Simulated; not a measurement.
## 1T (CdI2-type) ZrS2

All values below come from LC-ωPBE (PAW).

Run with plane-wave cutoff 460 eV, 9×9×4 k mesh (along the axes of the cell as run), Fermi–Dirac smearing 0.01 eV, scalar-relativistic PAW data made under PBE.

Cell (relaxed at this level):

```xyz
3
Lattice="1.8341 -3.1767 0.0000 1.8341 3.1767 0.0000 0.0000 0.0000 6.3529" Properties=species:S:1:pos:R:3 pbc="T T T"
Zr     0.0000     0.0000     0.0000
S      1.8341     1.0589     1.4230
S      1.8341    -1.0589     4.9299
```

```json
{
 "band_gap": "6.62 eV (on the SCF k mesh)"
}
```

Measured, for comparison: band gap 1.7 eV (temperature not stated, not corrected to a static lattice, fundamental, indirect, our sources range from 1.68 to 1.78; as tabulated in Rybak et al. (2022), arXiv:2210.12074).

Note: the cell comes from a level without a dispersion term, which matters for the spacing of layers, chains or molecules; the cell has widely spaced layers and the level no dispersion term, so their spacing and the moduli can rest on weak binding.

Spin–orbit coupling is not included.
